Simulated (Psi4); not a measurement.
**SVWN5/cc-pVDZ run of C4H6 (1-butyne)**

Aim: the energy change on altering one bond length of C4H6 (1-butyne) at SVWN5/cc-pVDZ, from 2 runs. 

The calculation is run with Psi4 1.11.

**The experiment to reproduce.**

From NIST CCCBDB, for the gas: dipole moment 0.78 D.

The runs below are set against these values where they give the same quantity.

### Step 1. The structure to begin with

C4H6 has 10 atoms, charge 0, and is taken as a singlet. SMILES: `C#CCC`. Geometry: relaxed at PBE0-D4/def2-TZVP.

Bond lengths: C1–C2 1.201 Å, C2–C3 1.453 Å, C3–C4 1.526 Å, C1–H5 1.064 Å, C3–H6 1.095 Å, C3–H7 1.095 Å, C4–H8 1.092 Å, C4–H9 1.091 Å, C4–H10 1.091 Å. Some angles: C1–C2–C3 178.8°, C2–C3–C4 112.8°, C2–C1–H5 179.7°, C2–C3–H6 108.8°, C2–C3–H7 108.8°, C4–C3–H6 110.0°, C4–C3–H7 110.0°, C3–C4–H8 110.4°, C3–C4–H9 110.8°, C3–C4–H10 110.8°.

### Step 2. A single-point energy at SVWN5/cc-pVDZ

calc.in

```
memory 2200 MB

molecule {
  0 1
  C     -0.710750     1.680210    -1.381330
  C     -0.058400     0.889370    -0.756470
  C      0.705410    -0.079680     0.011620
  C     -0.176980    -0.989860     0.861700
  H     -1.283760     2.383410    -1.937480
  H      1.308110    -0.680710    -0.677310
  H      1.415170     0.455960     0.650710
  H      0.435830    -1.700320     1.420050
  H     -0.763300    -0.406590     1.573470
  H     -0.871330    -1.551790     0.235040
  units angstrom
  symmetry c1
  no_reorient
  no_com
}

set {
  basis cc-pVDZ
  puream true
  e_convergence 1e-09
  d_convergence 1e-08
  scf_type pk
  dft_radial_points 99
  dft_spherical_points 590
}

result, w = energy("scf", dft_functional={"name": "SVWN5", "x_functionals": {"LDA_X": {}}, "c_functionals": {"LDA_C_VWN": {}}}, return_wfn=True)
oeprop(w, "WIBERG_LOWDIN_INDICES", "MULLIKEN_CHARGES", "MAYER_INDICES")
```

Started as:

```sh
$ psi4 -i calc.in -o calc.out -n 1
```

calc.out:

```text
[...]
  Running in c1 symmetry.
[...]
  Nuclear repulsion =  103.209979251937085
[...]
  Multiplicity = 1
[...]
  Nalpha       = 15
  Nbeta        = 15
[...]
    Number of basis functions: 86
[...]
   @RKS iter   1:  -153.95810601952431   -4.21884e-02   1.08720e-02 ADIIS/DIIS
[...]
   @RKS iter  12:  -154.48012540368700   -5.94014e-12   4.29676e-09 DIIS
[...]
    Orbital Energies [Eh]
    ---------------------
    Doubly Occupied:
       1A     -9.803901     2A     -9.779804     3A     -9.778141
       4A     -9.769021     5A     -0.725168     6A     -0.649053
       7A     -0.575645     8A     -0.467437     9A     -0.420611
      10A     -0.413667    11A     -0.362319    12A     -0.326901
      13A     -0.319109    14A     -0.235722    15A     -0.233232
[...]
  @RKS Final Energy:  -154.48012540368700
   => Energetics <=
    Nuclear Repulsion Energy =            103.2099792519370851
    One-Electron Energy =                -412.3556624266832387
    Two-Electron Energy =                 177.0320220642597633
    DFT Exchange-Correlation Energy =     -22.3664642932005648
    Empirical Dispersion Energy =           0.0000000000000000
    VV10 Nonlocal Energy =                  0.0000000000000000
    Total Energy =                       -154.4801254036869977
[...]
 Multipole Moments:
 ------------------------------------------------------------------------------------
     Multipole            Electronic (a.u.)      Nuclear  (a.u.)        Total (a.u.)
 ------------------------------------------------------------------------------------
 L = 1.  Multiply by 2.5417464519 to convert [e a0] to [Debye]
 Dipole X            :          2.4170630           -2.2744744            0.1425886
 Dipole Y            :        -14.3979239           14.1733239           -0.2246000
 Dipole Z            :         12.1282634          -11.9476045            0.1806589
 Magnitude           :                                                    0.3215810
[...]
  Mulliken Charges: (a.u.)
   Center  Symbol    Alpha    Beta     Spin     Total
       1     C     3.24624  3.24624  0.00000 -0.49248
       2     C     2.82554  2.82554  0.00000  0.34892
       3     C     3.05192  3.05192  0.00000 -0.10384
       4     C     3.07154  3.07154  0.00000 -0.14307
       5     H     0.49951  0.49951  0.00000  0.00097
       6     H     0.45549  0.45549  0.00000  0.08901
       7     H     0.45550  0.45550  0.00000  0.08900
       8     H     0.47018  0.47018  0.00000  0.05963
       9     H     0.46203  0.46203  0.00000  0.07593
      10     H     0.46204  0.46204  0.00000  0.07593
[...]
```

Wall time 13 s (1 thread of Intel Xeon Platinum 8488C (Sapphire Rapids), shared host); peak memory 0.68 GiB.

### Step 3. The distorted shape: energy and forces at SVWN5/cc-pVDZ

input.inp

```
memory 2200 MB

molecule geom {
  0 1
  C     -2.26960643     4.24925328    -3.45448361
  C     -1.03684359     2.75478227    -2.27366934
  C      0.40654812     0.92354317    -0.82218960
  C     -1.26092732    -0.79644775     0.78422878
  H     -3.35243840     5.57810869    -4.50545479
  H      1.54548605    -0.21223892    -2.12407862
  H      1.74780013     1.93575607     0.38551547
  H      0.82359934    -3.21313912     2.68350558
  H     -2.36891154     0.30577280     2.12927915
  H     -2.57305865    -1.85834155    -0.39998699
  units bohr
  symmetry c1
  no_reorient
  no_com
}

set basis cc-pVDZ
set puream true
set e_convergence 1e-09
set d_convergence 1e-08
set scf_type pk
set dft_radial_points 99
set dft_spherical_points 590

energy_value, wavefunction = gradient('scf', dft_functional={"name": "SVWN5", "x_functionals": {"LDA_X": {}}, "c_functionals": {"LDA_C_VWN": {}}}, return_wfn=True)
oeprop(wavefunction, 'MAYER_INDICES', 'MULLIKEN_CHARGES', 'LOWDIN_CHARGES', title='SCF')
print_variables()
```

Started as:

```sh
$ psi4 -n 1 input.inp input.out
```

input.out, cut to the lines that bear on the results:

```text
[...]
  Running in c1 symmetry.
[...]
  Nuclear repulsion =  101.001368576224081
[...]
  Multiplicity = 1
[...]
  Nalpha       = 15
  Nbeta        = 15
[...]
    Number of basis functions: 86
[...]
   @RKS iter   1:  -153.65937160970699    7.11360e-02   1.17960e-02 DIIS/ADIIS
[...]
   @RKS iter  14:  -154.36362892067277   -4.26326e-13   5.11815e-10 DIIS
[...]
  @RKS Final Energy:  -154.36362892067277
   => Energetics <=
    Nuclear Repulsion Energy =            101.0013685762240812
    One-Electron Energy =                -407.6800616821208791
    Two-Electron Energy =                 174.5080208851561281
    DFT Exchange-Correlation Energy =     -22.1929566999321004
    Empirical Dispersion Energy =           0.0000000000000000
    VV10 Nonlocal Energy =                  0.0000000000000000
    Total Energy =                       -154.3636289206727668
[...]
 Multipole Moments:
 ------------------------------------------------------------------------------------
     Multipole            Electronic (a.u.)      Nuclear  (a.u.)        Total (a.u.)
 ------------------------------------------------------------------------------------
 L = 1.  Multiply by 2.5417464519 to convert [e a0] to [Debye]
 Dipole X            :         29.1106597          -29.1424984           -0.0318386
 Dipole Y            :        -45.2036130           45.3227038            0.1190908
 Dipole Z            :         36.3285130          -36.4279028           -0.0993899
 Magnitude           :                                                    0.1583498
[...]
  -Total Gradient:
     Atom            X                  Y                   Z
    ------   -----------------  -----------------  -----------------
       1        0.015401826546    -0.017688454953     0.013906700108
       2       -0.020244010462     0.032438364173    -0.026148716594
       3        0.007157022952     0.006913405350    -0.006484216886
       4       -0.038886984909     0.017661903345    -0.011964006293
       5        0.007631324070    -0.009726772532     0.007714145862
       6       -0.006947974687     0.006421426850     0.007450934139
       7       -0.008089586542    -0.005776874538    -0.006793471718
       8        0.040245754217    -0.045768774387     0.035904819782
       9        0.001038519562    -0.001004462057    -0.017040106461
      10        0.002694957562     0.016530703752     0.003453451554
[...]
  Mulliken Charges: (a.u.)
[...]
```

Wall time 19 s (1 thread of Intel Xeon Platinum 8488C (Sapphire Rapids), shared host); peak memory 0.68 GiB.

### Step 4. Summary of results

Level: SVWN5/cc-pVDZ.

```
                                                         quantity          value
                                        first shape: total energy  -154.48013 Eh
                                       first shape: dipole moment         0.82 D
                                         first shape: HOMO energy       -6.35 eV
                                         first shape: LUMO energy        0.26 eV
                                       first shape: HOMO–LUMO gap        6.61 eV
                                    distorted shape: total energy  -154.36363 Eh
                                   distorted shape: dipole moment         0.40 D
                                     distorted shape: HOMO energy       -6.61 eV
                                     distorted shape: LUMO energy       -2.70 eV
                                   distorted shape: HOMO–LUMO gap        3.91 eV
                        distorted shape: largest force on an atom     3.637 eV/Å
energy change with the C4–H8 bond stretched from 1.092 to 1.965 Å       3.170 eV
```

One bond (distorted shape) is far stretched, which a spin-restricted single reference describes badly; a broken-symmetry solution may lie lower. With the C4–H8 bond stretched from 1.092 to 1.965 Å the energy rises by 3.17 eV (73 kcal/mol). The first shape isn't relaxed at this level, so the change isn't measured from a minimum. A restricted reference can't describe the breaking bond well at this length. Mulliken charges (first shape) run from -0.49 on C1 to +0.35 on C2. The measured dipole moment is 0.78 D (NIST CCCBDB); the computed value is 0.04 D (5 %) too high. Mulliken charges (distorted shape) run from -0.47 on C1 to +0.33 on C2.
